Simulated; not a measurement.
**NH₃F (doublet): one geometry, many settings at distance N1–H4 along a hydrogen transfer = 1.586 Å**

What do other methods and options give for NH₃F (doublet) at this geometry, and how long do they take?

Program: an electronic-structure code, Gaussian basis. Level of theory: the settings change from run to run. These are calculated values, not measurements.

7 further runs of the same task are left out: 1 for a mislabelled method, 6 that didn't finish.

## Step 1: The geometry

The geometry derives from fragments relaxed apart (PBE0/def2-TZVP) and kept rigid, so it is no stationary point. A hydrogen atom is moved between rigid fragments.

5 atoms, charge 0, spin multiplicity 2.

Atoms are counted from 1 here; the program's logs count them from 0.

Bond lengths: N1–H2 1.012 Å, N1–H3 1.012 Å, H4–F5 0.900 Å. Angles: H2–N1–H3 107.1°.

## Step 2: MP2 on UHF/def2-SVP

File in.yaml:

```yaml
crystal:
  periodic: [false, false, false]
  atoms:
    - {symbol: N, position_ang: [-1.338629, -0.015822, -0.024626]}
    - {symbol: H, position_ang: [-1.635908, 0.952012, -0.024625]}
    - {symbol: H, position_ang: [-1.635908, -0.418121, 0.855634]}
    - {symbol: H, position_ang: [0.247371, -0.015821, -0.024626]}
    - {symbol: F, position_ang: [1.147371, -0.015821, -0.024626]}
basis:
  gaussian: {orbitals: def2-SVP}
magnetization: {spin_polarized: true, initial_magnetization: 1}
correlation: {method: mp2, electrons: all}
accuracy: high
```

Command:

```sh
$ dft run in.yaml --threads 1 --pin off --events-out ev --progress --plain --max-ram 2393MiB
```

The log of the run:

```text
Functional definition: HF
  name "HF"
  cite "Fock, Z. Phys. 61, 126 (1930) doi:10.1007/BF01340294"
  parent pbe
  exchange = exact_x
  correlation = 0
867 factors; integrals over basis functions are off by at most 3.6e-9 eV
mean field evaluation 1: about -4228.5669 eV, gradient 1.9e1 eV
mean field evaluation 2: about -4228.5930 eV, gradient 1.9e1 eV
mean field evaluation 4: about -4230.0404 eV, gradient 1.8e0 eV
mean field evaluation 8: about -4230.0690 eV, gradient 2.6e-1 eV
mean field evaluation 16: about -4230.0705 eV, gradient 2.2e-8 eV
mean field -4230.07046913 eV, -155.4522224957 hartree, gradient 1.6e-8 eV, S^2 0.757568; 0 other end points of the search recorded, 0 dependent functions left out
reference -4230.07046913 eV, -155.4522224957 hartree; 10, 9 occupied and 33, 34 virtual orbitals, 867 factors
second order -9.54035185 eV of doubles, -0.00000000 eV of singles
Total energy: -4239.61082098 eV, -155.8028239595 hartree
```

Wall time 0.51 s (1 thread of Arm Neoverse V1, shared host).

From the report: ⟨S²⟩ of the determinant 0.758 (pure doublet: 0.75).

## Step 3: CASSCF(3,4)/6-31G*

Edit in.yaml of step 2 so:

```diff
@@ -9,5 +9,4 @@
 basis:
-  gaussian: {orbitals: def2-SVP}
-magnetization: {spin_polarized: true, initial_magnetization: 1}
-correlation: {method: mp2, electrons: all}
-accuracy: high
+  gaussian: {orbitals: "6-31G*"}
+magnetization: {spin_polarized: false, initial_magnetization: 1}
+correlation: {active_space: {window: {electrons: 3, orbitals: 4}}}
```

The command is unchanged.

The log of the run:

```text
Functional definition: HF
  name "HF"
  cite "Fock, Z. Phys. 61, 126 (1930) doi:10.1007/BF01340294"
  parent pbe
  exchange = exact_x
  correlation = 0
358 factors; integrals over basis functions are off by at most 5.2e-4 eV
mean field evaluation 1: about -4231.5553 eV, gradient 2.6e1 eV
mean field evaluation 2: about -4231.5576 eV, gradient 2.6e1 eV
mean field evaluation 4: about -4232.8898 eV, gradient 1.8e0 eV
mean field evaluation 8: about -4232.9014 eV, gradient 1.5e-1 eV
mean field -4232.90183558 eV, -155.5562732937 hartree, gradient 8.0e-6 eV, S^2 0.750000; 0 other end points of the search recorded, 0 dependent functions left out
reference -4232.90183558 eV, -155.5562732937 hartree; 10, 9 occupied and 26, 27 virtual orbitals, 358 factors
state -4233.59926380 eV, -155.5819033080 hartree
Total energy: -4233.59926380 eV, -155.5819033080 hartree
```

It took 0.79 s on 1 thread of Arm Neoverse V1, shared host.

From the report: 24 determinants; active occupations 1.98, 1.00, 0.02, 0.00.

## Step 4: BCCD/cc-pVDZ

Edit in.yaml of step 3 so:

```diff
@@ -9,4 +9,7 @@
 basis:
-  gaussian: {orbitals: "6-31G*"}
+  gaussian: {orbitals: cc-pVDZ}
 magnetization: {spin_polarized: false, initial_magnetization: 1}
-correlation: {active_space: {window: {electrons: 3, orbitals: 4}}}
+hamiltonian: {xc: {name: B3LYP}}
+correlation: {method: bccd, electrons: outside_noble_gas, diis_vectors: 4}
+accuracy: high
+scf: {lower_state_search: light}
```

The command is unchanged.

The log of the run (excerpt; [...] marks lines left out):

```text
Functional definition: B3LYP
  name "B3LYP"
  cite "Stephens, Devlin, Chabalowski & Frisch, J. Phys. Chem. 98, 11623 (1994) doi:10.1021/j100096a001"
  cite "Becke, Phys. Rev. A 38, 3098 (1988) doi:10.1103/PhysRevA.38.3098"
  cite "Lee, Yang & Parr, Phys. Rev. B 37, 785 (1988) doi:10.1103/PhysRevB.37.785"
  cite "Vosko, Wilk & Nusair, Can. J. Phys. 58, 1200 (1980) doi:10.1139/p80-159"
[...]
865 factors; integrals over basis functions are off by at most 3.3e-9 eV
[...]
mean field -4253.68049419 eV, -156.3198749134 hartree, gradient 3.0e-8 eV, S^2 0.750000; 0 other end points of the search recorded, 0 dependent functions left out
[...]
2 core orbitals not correlated: weight in the atoms' cores, before any rotation towards them, 1.000 or more for the frozen orbitals, at most 0.000 for the correlated occupied ones
reference -4233.39024665 eV, -155.5742220693 hartree; 8, 7 occupied and 33, 34 virtual orbitals, 865 factors
second order -9.73556906 eV of doubles, -0.26984428 eV of singles
cycle   1  -10.24878744 eV  change   -2.5e-1 eV  update   5.1e-2
[...]
cycle  32  -10.46612601 eV  change  -6.6e-11 eV  update   1.3e-9
Total energy: -4243.85637266 eV, -155.9588451060 hartree
```

Wall time 7 s (1 thread of Arm Neoverse V1, shared host).

From the report: correlation -10.4661 eV; largest double amplitude 0.04.

## Step 5: CCSDT(Q) on ROHF/6-31G

Edit in.yaml of step 4 so:

```diff
@@ -9,7 +9,4 @@
 basis:
-  gaussian: {orbitals: cc-pVDZ}
+  gaussian: {orbitals: 6-31G}
 magnetization: {spin_polarized: false, initial_magnetization: 1}
-hamiltonian: {xc: {name: B3LYP}}
-correlation: {method: bccd, electrons: outside_noble_gas, diis_vectors: 4}
-accuracy: high
-scf: {lower_state_search: light}
+correlation: {method: ccsdt_q, electrons: outside_noble_gas}
```

The command is unchanged.

The log of the run (excerpt; [...] marks lines left out):

```text
Functional definition: HF
  name "HF"
  cite "Fock, Z. Phys. 61, 126 (1930) doi:10.1007/BF01340294"
  parent pbe
[...]
493 factors; integrals over basis functions are off by at most 1.4e-7 eV
[...]
mean field -4231.86800668 eV, -155.5182807824 hartree, gradient 1.6e-6 eV, S^2 0.750000; 1 other end points of the search recorded, 0 dependent functions left out
determinant -4231.86800668 eV, -155.5182807824 hartree, with singles and doubles -4238.16553552 eV, -155.7497106985 hartree
determinant -4229.95210018 eV, -155.4478725171 hartree, with singles and doubles -4236.23691334 eV, -155.6788351406 hartree
2 core orbitals not correlated: weight in the atoms' cores, before any rotation towards them, 1.000 or more for the frozen orbitals, at most 0.000 for the correlated occupied ones
reference -4231.86800668 eV, -155.5182807824 hartree; 8, 7 occupied and 14, 15 virtual orbitals, 493 factors
second order -5.81603945 eV of doubles, -0.02844863 eV of singles
cycle   1  -6.08371975 eV  change   -2.4e-1 eV  update   5.0e-2
[...]
cycle  19  -6.35395919 eV  change   -6.7e-7 eV  update   8.9e-7
perturbative correction -0.01463846 eV, -0.0005379536 hartree
Total energy: -4238.23660433 eV, -155.7523224293 hartree
```

It took 8.5 s on 1 thread of Arm Neoverse V1, shared host.

From the report: correlation -6.3686 eV; T1 0.012; largest double amplitude 0.05.

## Step 6: The runs in one table

Where basis and cores are those of an earlier UCCSDT(Q)/cc-pVDZ run (-4244.0550 eV), and the state is the same kind, the miss against it is given.

| level | correlated | functions | energy (eV) | from UCCSDT(Q) (meV) | time |
| --- | --- | --- | --- | --- | --- |
| MP2 on UHF/def2-SVP | all | 43 | -4239.6108 |  | 0.51 s |
| CASSCF(3,4)/6-31G* |  | 36 | -4233.5993 |  | 0.79 s |
| BCCD/cc-pVDZ (on B3LYP orbitals) | outside noble gas | 43 | -4243.8564 | 198.6 | 7 s |
| CCSDT(Q) on ROHF/6-31G | outside noble gas | 24 | -4238.2366 |  | 8.5 s |

## Step 7: Summary of results

| quantity | value |
| --- | --- |
| runs | 4 |
| quickest | MP2 on UHF/def2-SVP, 0.51 s |
| slowest | CCSDT(Q) on ROHF/6-31G, 8.5 s |

**Reading.** Total energies in different bases, with other cores or another treatment of relativity can't be set against each other. CCSDT(Q) on ROHF/6-31G took 17 times as long as MP2 on UHF/def2-SVP; the jobs differ in more than the method. Cores frozen from Kohn-Sham orbitals shift the total energy.
